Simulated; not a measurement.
According to plane-wave PAW LDA, In in the body-centred tetragonal structure (I4/mmm) relaxes to a = 3.332 Å, c = 4.432 Å. In has 12 nearest neighbours from 3.23 Å (cuboctahedral).

Electronic character: metallic (no gap).

Measured, for comparison: V (Å³/atom) 25.70 [static lattice; 0 K; as given in K. Lejaeghere, V. Van Speybroeck, G. Van Oost et al., Critical reviews in solid state and materials sciences (2013), arXiv:1204.2733] against 24.61. The calculation is for a static lattice.

Its axis ratio c/a = 1.33 departs by over 6 % from that of the usual cell of this phase: another minimum, or an error of the functional. The LDA relaxation kept the symmetry of its start; whether a distortion lowers the energy is not shown. Axis ratios of metals converge slowly with the k-mesh, so a and c are less sure than the volume. Scalar-relativistic: spin–orbit coupling is off unless named, which matters more the heavier the elements.

Potentials: the earlier of the program's two PAW sets. The files were generated under PBE; for other functionals the program regenerates the frozen cores, and for LDA and PBEsol the local potential too.
